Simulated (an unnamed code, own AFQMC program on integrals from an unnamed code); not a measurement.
**CH₃S (doublet): AFQMC on the coupled-cluster ladder at distance C1–S2 = 3.832 Å, cc-pVDZ**

Aim: compute CH₃S (doublet) with auxiliary-field quantum Monte Carlo on the same integrals as coupled cluster, and set the energies side by side.

Computed with the unnamed code, Gaussian basis, and an in-house AFQMC program on its integrals; all values are calculated. Level: cc-pVDZ, frozen cores.

To be run: PBE (unrestricted); r2SCAN (unrestricted); PBE0 (unrestricted); B3LYP (unrestricted); wB97M-V (unrestricted); B2PLYP (unrestricted); CCSD(T) on UHF; CCSDT(Q) on UHF; Phaseless AFQMC, CISD trial on UHF; Phaseless AFQMC, single-determinant trial on UHF; CCSD(T) on ROHF; Phaseless AFQMC, CISD trial on ROHF; Phaseless AFQMC, single-determinant trial on ROHF.

2 further runs of the same task are left out: 1 for a known fault of the program, 1 that didn't finish.

### 1 The system

The geometry derives from a PBE0/def2-TZVP stationary point (not a proven minimum). One bond is set to the value named and the two fragments are kept rigid.

5 atoms, charge 0, spin multiplicity 2.

Atoms are counted from 1 here; the program's logs count them from 0.

Bond lengths: C1–H3 1.096 Å, C1–H4 1.091 Å, C1–H5 1.091 Å. Angles: H3–C1–H4 107.7°, H3–C1–H5 107.7°, H4–C1–H5 110.9°.

### 2 PBE (unrestricted)

File in.yaml:

```yaml
crystal:
  periodic: [false, false, false]
  atoms:
    - {symbol: C, position_ang: [-0.012786, -0.000002, 2.584752]}
    - {symbol: S, position_ang: [0.002353, 0.000001, -1.247218]}
    - {symbol: H, position_ang: [1.038004, 0.000004, 2.897723]}
    - {symbol: H, position_ang: [-0.480256, 0.898301, 2.989573]}
    - {symbol: H, position_ang: [-0.480247, -0.898310, 2.989572]}
basis:
  gaussian: {orbitals: cc-pVDZ}
magnetization: {spin_polarized: true, initial_magnetization: 1}
hamiltonian: {xc: {name: PBE}}
output: {orbitals: {seedname: orbitals}}
```

Started as:

```bash
$ dft run in.yaml --threads 1 --pin off --events-out ev --progress --plain --max-ram 1382MiB
```

What it wrote:

```text
Functional definition: PBE
  name "PBE"
  cite "Perdew, Burke & Ernzerhof, Phys. Rev. Lett. 77, 3865 (1996) doi:10.1103/PhysRevLett.77.3865"
  parent pbe
  parameter kappa = 0.804
  parameter beta = 0.06672455060314922
  exchange = pbe_x(kappa = kappa, mu = beta*pi^2/3)
  correlation = pbe_c(beta = beta)
605 factors; their error is unknown
mean field evaluation 1: about -11890.7508 eV, gradient 4.5e1 eV
mean field evaluation 2: about -11830.8810 eV, gradient 8.2e1 eV
mean field evaluation 4: about -11895.8986 eV, gradient 2.8e1 eV
mean field evaluation 8: about -11910.2083 eV, gradient 2.5e0 eV
mean field evaluation 16: about -11910.2488 eV, gradient 1.4e-2 eV
mean field evaluation 32: about -11910.2478 eV, gradient 3.6e-1 eV
mean field evaluation 64: about -11910.2491 eV, gradient 1.8e-6 eV
mean field evaluation 96: about -11910.1525 eV, gradient 3.8e-1 eV
mean field evaluation 128: about -11910.2488 eV, gradient 1.8e-3 eV
mean field evaluation 160: about -11902.0895 eV, gradient 1.8e1 eV
mean field evaluation 192: about -11910.2429 eV, gradient 3.4e-1 eV
mean field -11910.24913140 eV, -437.6935825220 hartree, gradient 1.8e-6 eV, S^2 1.648153; 11 other end points of the search recorded, 0 dependent functions left out
reference -11910.24916278 eV, -437.6935836753 hartree; 13, 12 occupied and 34, 35 virtual orbitals, 605 factors
Total energy: -11910.24916278 eV, -437.6935836753 hartree
```

It took 29 s on 1 thread of Arm Neoverse N1, shared host.

From the report: ⟨S²⟩ of the determinant 1.648 (pure doublet: 0.75). The determinant is far from a pure spin state, so its energy mixes those of several spin states (harmless only where they are near-degenerate, as at dissociation).

### 3 r2SCAN (unrestricted)

Changes to in.yaml since step 2:

```diff
@@ -11,3 +11,2 @@
 magnetization: {spin_polarized: true, initial_magnetization: 1}
-hamiltonian: {xc: {name: PBE}}
-output: {orbitals: {seedname: orbitals}}
+hamiltonian: {xc: {name: r2SCAN}}
```

Same command.

What it wrote, cut to the lines that bear on the results:

```text
Functional definition: r2SCAN
  name "r2SCAN"
  cite "Furness, Kaplan, Ning, Perdew & Sun, J. Phys. Chem. Lett. 11, 8208 (2020) doi:10.1021/acs.jpclett.0c02405"
  cite "Furness, Kaplan, Ning, Perdew & Sun, J. Phys. Chem. Lett. 11, 9248 (2020) doi:10.1021/acs.jpclett.0c03077"
  parent r2scan
[...]
605 factors; their error is unknown
[...]
mean field -11915.32572778 eV, -437.8801439979 hartree, gradient 6.6e-6 eV, S^2 1.703772; 16 other end points of the search recorded, 0 dependent functions left out
reference -11915.32573668 eV, -437.8801443253 hartree; 13, 12 occupied and 34, 35 virtual orbitals, 605 factors
Total energy: -11915.32573668 eV, -437.8801443253 hartree
```

It took 99 s on 1 thread of Arm Neoverse N1, shared host.

From the report: ⟨S²⟩ of the determinant 1.704 (pure doublet: 0.75). The determinant is far from a pure spin state, so its energy mixes those of several spin states (harmless only where they are near-degenerate, as at dissociation).

### 4 PBE0 (unrestricted)

Changes to in.yaml since step 3:

```diff
@@ -11,2 +11,3 @@
 magnetization: {spin_polarized: true, initial_magnetization: 1}
-hamiltonian: {xc: {name: r2SCAN}}
+hamiltonian: {xc: {name: PBE0}}
+output: {orbitals: {seedname: orbitals}}
```

The command is unchanged.

What it wrote, cut to the lines that bear on the results:

```text
Functional definition: PBE0
  name "PBE0"
  cite "Adamo & Barone, J. Chem. Phys. 110, 6158 (1999) doi:10.1063/1.478522"
  cite "Perdew, Burke & Ernzerhof, Phys. Rev. Lett. 77, 3865 (1996) doi:10.1103/PhysRevLett.77.3865"
  parent pbe
[...]
455 factors; integrals over basis functions are off by at most 1.1e-3 eV
[...]
mean field -11911.56730696 eV, -437.7420245804 hartree, gradient 7.5e-6 eV, S^2 1.718024; 8 other end points of the search recorded, 0 dependent functions left out
reference -11911.56733080 eV, -437.7420254566 hartree; 13, 12 occupied and 34, 35 virtual orbitals, 455 factors
Total energy: -11911.56733080 eV, -437.7420254566 hartree
```

It took 31 s on 1 thread of Arm Neoverse N1, shared host.

From the report: ⟨S²⟩ of the determinant 1.718 (pure doublet: 0.75). The determinant is far from a pure spin state, so its energy mixes those of several spin states (harmless only where they are near-degenerate, as at dissociation).

### 5 B3LYP (unrestricted)

Changes to in.yaml since step 4:

```diff
@@ -11,3 +11,2 @@
 magnetization: {spin_polarized: true, initial_magnetization: 1}
-hamiltonian: {xc: {name: PBE0}}
-output: {orbitals: {seedname: orbitals}}
+hamiltonian: {xc: {name: B3LYP}}
```

Same command.

What it wrote, cut to the lines that bear on the results:

```text
Functional definition: B3LYP
  name "B3LYP"
  cite "Stephens, Devlin, Chabalowski & Frisch, J. Phys. Chem. 98, 11623 (1994) doi:10.1021/j100096a001"
  cite "Becke, Phys. Rev. A 38, 3098 (1988) doi:10.1103/PhysRevA.38.3098"
  cite "Lee, Yang & Parr, Phys. Rev. B 37, 785 (1988) doi:10.1103/PhysRevB.37.785"
  cite "Vosko, Wilk & Nusair, Can. J. Phys. 58, 1200 (1980) doi:10.1139/p80-159"
[...]
455 factors; integrals over basis functions are off by at most 1.1e-3 eV
[...]
mean field -11917.37670863 eV, -437.9555161540 hartree, gradient 1.7e-6 eV, S^2 1.699580; 8 other end points of the search recorded, 0 dependent functions left out
reference -11917.37692814 eV, -437.9555242209 hartree; 13, 12 occupied and 34, 35 virtual orbitals, 455 factors
Total energy: -11917.37692814 eV, -437.9555242209 hartree
```

Wall time 29 s (1 thread of Arm Neoverse N1, shared host).

From the report: ⟨S²⟩ of the determinant 1.700 (pure doublet: 0.75). The determinant is far from a pure spin state, so its energy mixes those of several spin states (harmless only where they are near-degenerate, as at dissociation).

### 6 wB97M-V (unrestricted)

Changes to in.yaml since step 5:

```diff
@@ -11,2 +11,3 @@
 magnetization: {spin_polarized: true, initial_magnetization: 1}
-hamiltonian: {xc: {name: B3LYP}}
+hamiltonian: {xc: {name: wB97M-V}}
+output: {orbitals: {seedname: orbitals}}
```

The command is unchanged.

What it wrote, cut to the lines that bear on the results:

```text
Functional definition: wB97M-V
  name "wB97M-V"
  cite "Mardirossian & Head-Gordon, J. Chem. Phys. 144, 214110 (2016) doi:10.1063/1.4952647"
  cite "Becke, J. Chem. Phys. 107, 8554 (1997) doi:10.1063/1.475007"
  cite "Vydrov & Van Voorhis, J. Chem. Phys. 133, 244103 (2010) doi:10.1063/1.3521275"
  # Of w^i u^j: cxij and so on, Table III.
[...]
  gx(w, u) = 1 - cx + cx01*u + cx10*w
  gss(w, u) = css00 + css04*u^4 + css10*w + css20*w^2 + css43*w^4*u^3
  gos(w, u) = cos00 + cos10*w + (cos20 + cos21*u)*w^2 + (cos60 + cos61*u)*w^6
[...]
      + integral(e_c_pw_mod_opposite_spin*gos(b97_w_opposite, b97_u_opposite)) + vv10(b, c)
455 factors; integrals over basis functions are off by at most 1.1e-3 eV
150 factors; integrals over basis functions are off by at most 1.0e-5 eV
[...]
mean field -11915.15783296 eV, -437.8739739774 hartree, gradient 2.2e-6 eV, S^2 1.724698; 7 other end points of the search recorded, 0 dependent functions left out
reference -11915.15786641 eV, -437.8739752066 hartree; 13, 12 occupied and 34, 35 virtual orbitals, 455 factors
Total energy: -11915.15786641 eV, -437.8739752066 hartree
```

Wall time 84 s (1 thread of Arm Neoverse N1, shared host).

From the report: ⟨S²⟩ of the determinant 1.725 (pure doublet: 0.75). The determinant is far from a pure spin state, so its energy mixes those of several spin states (harmless only where they are near-degenerate, as at dissociation).

### 7 B2PLYP (unrestricted)

Changes to in.yaml since step 6:

```diff
@@ -11,3 +11,3 @@
 magnetization: {spin_polarized: true, initial_magnetization: 1}
-hamiltonian: {xc: {name: wB97M-V}}
-output: {orbitals: {seedname: orbitals}}
+hamiltonian: {xc: {name: B2PLYP}}
+correlation: {electrons: outside_noble_gas}
```

The command is unchanged.

What it wrote, cut to the lines that bear on the results:

```text
Functional definition: B2PLYP
  name "B2PLYP"
  cite "Grimme, J. Chem. Phys. 124, 034108 (2006) doi:10.1063/1.2148954"
  cite "Becke, Phys. Rev. A 38, 3098 (1988) doi:10.1103/PhysRevA.38.3098"
  cite "Lee, Yang & Parr, Phys. Rev. B 37, 785 (1988) doi:10.1103/PhysRevB.37.785"
[...]
455 factors; integrals over basis functions are off by at most 1.1e-3 eV
[...]
mean field -11909.84780289 eV, -437.6788339714 hartree, gradient 7.8e-11 eV, S^2 1.737570; 11 other end points of the search recorded, 0 dependent functions left out
6 core orbitals not correlated: weight in the atoms' cores, before any rotation towards them, 1.000 or more for the frozen orbitals, at most 0.000 for the correlated occupied ones
reference -11909.84794331 eV, -437.6788391318 hartree; 7, 6 occupied and 34, 35 virtual orbitals, 455 factors
second order -7.04263135 eV of doubles, -0.00000000 eV of singles
Total energy: -11911.74945377 eV, -437.7487183524 hartree
```

Run time: 27 s. Hardware: 1 thread of Arm Neoverse N1, shared host.

From the report: ⟨S²⟩ of the determinant 1.738 (pure doublet: 0.75). The determinant is far from a pure spin state, so its energy mixes those of several spin states (harmless only where they are near-degenerate, as at dissociation).

### 8 CCSD(T) on UHF

Changes to in.yaml since step 7:

```diff
@@ -11,3 +11,2 @@
 magnetization: {spin_polarized: true, initial_magnetization: 1}
-hamiltonian: {xc: {name: B2PLYP}}
-correlation: {electrons: outside_noble_gas}
+correlation: {method: ccsd_t, electrons: outside_noble_gas, hamiltonian_folder: ham}
```

Same command.

What it wrote, cut to the lines that bear on the results:

```text
Functional definition: HF
  name "HF"
  cite "Fock, Z. Phys. 61, 126 (1930) doi:10.1007/BF01340294"
  parent pbe
[...]
455 factors; integrals over basis functions are off by at most 1.1e-3 eV
[...]
mean field -11892.74154261 eV, -437.0501905010 hartree, gradient 6.0e-6 eV, S^2 1.755487; 49 other end points of the search recorded, 0 dependent functions left out
determinant -11892.74154261 eV, -437.0501905010 hartree, with singles and doubles -11899.62355501 eV, -437.3030997921 hartree
determinant -11892.74120661 eV, -437.0501781535 hartree, with singles and doubles -11899.62324249 eV, -437.3030883070 hartree
determinant -11892.68574142 eV, -437.0481398453 hartree, with singles and doubles -11899.56569412 eV, -437.3009734436 hartree
determinant -11892.21800936 eV, -437.0309510091 hartree, with singles and doubles -11899.12915462 eV, -437.2849309130 hartree
[...]
determinant -11892.21768201 eV, -437.0309389794 hartree, with singles and doubles -11899.14406890 eV, -437.2854790025 hartree
determinant -11892.18000794 eV, -437.0295544827 hartree, with singles and doubles -11899.10445999 eV, -437.2840234020 hartree
determinant -11892.17967108 eV, -437.0295421032 hartree, with singles and doubles -11899.10415035 eV, -437.2840120228 hartree
determinant -11892.16278913 eV, -437.0289217029 hartree, with singles and doubles -11899.09028356 eV, -437.2835024276 hartree
6 core orbitals not correlated: weight in the atoms' cores, before any rotation towards them, 1.000 or more for the frozen orbitals, at most 0.000 for the correlated occupied ones
reference -11892.74154261 eV, -437.0501905010 hartree; 7, 6 occupied and 34, 35 virtual orbitals, 455 factors
second order -5.75331507 eV of doubles, -0.00000000 eV of singles
cycle   1  -6.88217496 eV  change    2.5e-6 eV  update   1.8e-6
perturbative correction -0.10676432 eV, -0.0039235165 hartree
Total energy: -11899.73048188 eV, -437.3070292823 hartree
```

Run time: 45 s. Hardware: 1 thread of Arm Neoverse N1, shared host.

From the report: ⟨S²⟩ of the determinant 1.755 (pure doublet: 0.75); correlation -6.9889 eV; T1 0.008; largest double amplitude 0.05. The determinant is far from a pure spin state, so its energy mixes those of several spin states (harmless only where they are near-degenerate, as at dissociation).

This run also writes the integrals to the folder ham.

### 9 CCSDT(Q) on UHF

Changes to in.yaml since step 8:

```diff
@@ -11,2 +11,2 @@
 magnetization: {spin_polarized: true, initial_magnetization: 1}
-correlation: {method: ccsd_t, electrons: outside_noble_gas, hamiltonian_folder: ham}
+correlation: {method: ccsdt_q, electrons: outside_noble_gas}
```

The command is unchanged.

What it wrote, cut to the lines that bear on the results:

```text
Functional definition: HF
  name "HF"
  cite "Fock, Z. Phys. 61, 126 (1930) doi:10.1007/BF01340294"
  parent pbe
[...]
865 factors; integrals over basis functions are off by at most 1.3e-7 eV
[...]
mean field -11892.74156745 eV, -437.0501914142 hartree, gradient 6.1e-6 eV, S^2 1.755487; 49 other end points of the search recorded, 0 dependent functions left out
determinant -11892.74156745 eV, -437.0501914142 hartree, with singles and doubles -11899.62357821 eV, -437.3031006445 hartree
determinant -11892.74123156 eV, -437.0501790703 hartree, with singles and doubles -11899.62326585 eV, -437.3030891657 hartree
determinant -11892.68576293 eV, -437.0481406359 hartree, with singles and doubles -11899.56571383 eV, -437.3009741679 hartree
determinant -11892.21803302 eV, -437.0309518788 hartree, with singles and doubles -11899.12918155 eV, -437.2849319027 hartree
[...]
determinant -11892.18003229 eV, -437.0295553773 hartree, with singles and doubles -11899.10448878 eV, -437.2840244600 hartree
determinant -11892.17969551 eV, -437.0295430011 hartree, with singles and doubles -11899.10417730 eV, -437.2840130135 hartree
determinant -11892.16280961 eV, -437.0289224558 hartree, with singles and doubles -11899.09026603 eV, -437.2835017836 hartree
6 core orbitals not correlated: weight in the atoms' cores, before any rotation towards them, 1.000 or more for the frozen orbitals, at most 0.000 for the correlated occupied ones
reference -11892.74156745 eV, -437.0501914142 hartree; 7, 6 occupied and 34, 35 virtual orbitals, 865 factors
second order -5.75333241 eV of doubles, -0.00000000 eV of singles
cycle   1  -6.60977679 eV  change   -8.6e-1 eV  update   6.1e-2
[...]
cycle  38  -7.01233219 eV  change   -5.6e-7 eV  update   1.3e-6
perturbative correction -0.00875601 eV, -0.0003217774 hartree
Total energy: -11899.76265565 eV, -437.3082116465 hartree
```

Wall time 2.9 min (1 thread of Arm Neoverse N1, shared host); peak memory 0.54 GiB.

From the report: ⟨S²⟩ of the determinant 1.755 (pure doublet: 0.75); correlation -7.0211 eV; T1 0.009; largest double amplitude 0.13. The determinant is far from a pure spin state, so its energy mixes those of several spin states (harmless only where they are near-degenerate, as at dissociation).

### 10 Phaseless AFQMC, CISD trial on UHF

It reads the integrals that the CCSD(T) run on this determinant wrote.

Started as:

```bash
$ afqmc ham --method phaseless --trial cisd --walkers 60 --populations 1 --least-time 40 --time-step 0.005 --steps-per-block 50 --equilibration-blocks 40 --max-blocks 300 --target-error 0.00086 --factor-cut 1e-05 --start spin_pure --seed 387 --release-times 0.24,0.51,0.99,1.62,2.4 --release-step 0.03 --release-every 4 --taylor-order 6
```

What it wrote:

```text
orbitals 41  electrons 7 6  factors 294 of 455
reference energy -437.05019050 Eh
CCSD correlation -0.25291518 Eh in 16 cycles, weight of the determinant in the CISD state 0.8934
energy of the start -437.296899 Eh
 block  time / (1/Eh)  mean weight  energy / Eh
     1     0.250  0.9997  -437.295881
     2     0.500  0.9996  -437.299047
     3     0.750  1.0011  -437.303183
     4     1.000  1.0003  -437.310613
     5     1.250  0.9986  -437.311704
     6     1.500  0.9993  -437.305944
     7     1.750  1.0007  -437.306422
     8     2.000  1.0017  -437.304971
     9     2.250  0.9997  -437.310766
    10     2.500  1.0018  -437.310078
    11     2.750  1.0013  -437.307247
    16     4.000  1.0026  -437.307528
    21     5.250  1.0025  -437.307932
    26     6.500  1.0008  -437.311915
    31     7.750  1.0019  -437.304051
    36     9.000  1.0022  -437.303985
    41    10.250  1.0001  -437.309532
    46    11.500  1.0025  -437.310077
    51    12.750  0.9967  -437.307595
    56    14.000  0.9993  -437.313007
    61    15.250  1.0023  -437.308661
    66    16.500  0.9987  -437.306205
    71    17.750  1.0003  -437.305641
    76    19.000  1.0003  -437.307433
    81    20.250  1.0000  -437.310215
    86    21.500  1.0019  -437.310730
    91    22.750  1.0030  -437.309148
    96    24.000  0.9994  -437.312327
   101    25.250  1.0031  -437.311080
   106    26.500  1.0000  -437.307778
   111    27.750  0.9977  -437.305544
   116    29.000  1.0001  -437.311626
   121    30.250  1.0010  -437.310440
   126    31.500  0.9983  -437.307511
   131    32.750  0.9988  -437.304756
   136    34.000  1.0001  -437.307983
   141    35.250  0.9983  -437.307586
   146    36.500  0.9983  -437.303617
   151    37.750  0.9986  -437.310273
   156    39.000  1.0018  -437.305915
   161    40.250  1.0022  -437.305775
   166    41.500  0.9985  -437.312760
   171    42.750  0.9987  -437.316623
   176    44.000  0.9996  -437.313877
   181    45.250  0.9965  -437.308302
   186    46.500  0.9962  -437.306533
   191    47.750  1.0001  -437.307159
   196    49.000  1.0005  -437.303068
blocks merged  error / Eh  count
     1  0.000320  160
     2  0.000401  80
     4  0.000478  40
     8  0.000557  20
    16  0.000628  10
released: time / (1/Eh)  energy / Eh  error  mean overlap
  0.24  -437.308559  0.000491  0.9804
  0.51  -437.309280  0.000445  0.9574
  0.99  -437.309427  0.000496  0.9475
  1.62  -437.308874  0.000574  0.9604
  2.40  -437.307580  0.000897  1.0278
energy -437.308415 +/- 0.000557 Eh
```

Energy -11899.7682 ± 0.0152 eV. Caveats: constraint bias not in the error.

### 11 Phaseless AFQMC, single-determinant trial on UHF

It reads the integrals that the CCSD(T) run on this determinant wrote.

Started as:

```bash
$ afqmc ham --method phaseless --trial hf --walkers 120 --populations 1 --least-time 40 --time-step 0.005 --steps-per-block 20 --equilibration-blocks 160 --max-blocks 600 --target-error 0.00258 --factor-cut 1e-05 --start spin_pure --seed 6092 --taylor-order 6
```

What it wrote:

```text
orbitals 41  electrons 7 6  factors 294 of 455
reference energy -437.05019050 Eh
CCSD correlation -0.25291518 Eh in 16 cycles, weight of the determinant in the CISD state 0.8934
energy of the start -437.051825 Eh
 block  time / (1/Eh)  mean weight  energy / Eh
     1     0.100  1.0008  -437.105123
     2     0.200  1.0002  -437.145005
     3     0.300  1.0018  -437.181113
     4     0.400  1.0005  -437.216533
     5     0.500  1.0014  -437.235972
     6     0.600  1.0011  -437.247854
     7     0.700  1.0026  -437.270447
     8     0.800  1.0010  -437.292326
     9     0.900  1.0013  -437.287465
    10     1.000  1.0007  -437.295495
    15     1.500  0.9998  -437.297533
    29     2.900  0.9986  -437.306383
    43     4.300  0.9977  -437.313798
    57     5.700  1.0018  -437.334000
    71     7.100  1.0007  -437.314597
    85     8.500  1.0006  -437.316446
    99     9.900  1.0005  -437.331833
   113    11.300  1.0012  -437.295736
   127    12.700  0.9994  -437.328711
   141    14.100  1.0005  -437.318487
   155    15.500  1.0010  -437.297993
   169    16.900  0.9992  -437.313551
   183    18.300  0.9996  -437.308822
   197    19.700  0.9997  -437.300464
   211    21.100  1.0022  -437.342184
   225    22.500  0.9987  -437.298355
   239    23.900  1.0003  -437.346562
   253    25.300  1.0015  -437.318146
   267    26.700  0.9977  -437.317767
   281    28.100  0.9991  -437.315041
   295    29.500  0.9994  -437.335205
   309    30.900  0.9973  -437.282091
   323    32.300  1.0016  -437.290110
   337    33.700  0.9989  -437.297494
   351    35.100  0.9987  -437.286487
   365    36.500  1.0001  -437.298891
   379    37.900  1.0001  -437.308160
   393    39.300  1.0005  -437.305002
   407    40.700  0.9978  -437.300594
   421    42.100  1.0000  -437.306953
   435    43.500  1.0009  -437.298334
   449    44.900  1.0006  -437.322401
   463    46.300  1.0012  -437.276447
   477    47.700  1.0004  -437.306994
   491    49.100  1.0001  -437.300314
   505    50.500  1.0023  -437.320655
   519    51.900  0.9992  -437.319173
   533    53.300  0.9991  -437.348415
   547    54.700  1.0002  -437.335433
blocks merged  error / Eh  count
     1  0.000789  400
     2  0.001058  200
     4  0.001376  100
     8  0.001745  50
    16  0.001987  25
    32  0.002709  12
energy -437.312010 +/- 0.001987 Eh
```

Energy -11899.8660 ± 0.0541 eV. Caveats: constraint bias not in the error. The error still grows with block length (0.0475 to 0.0737 eV), so the bar may be too small.

[end of part 1 of 2]
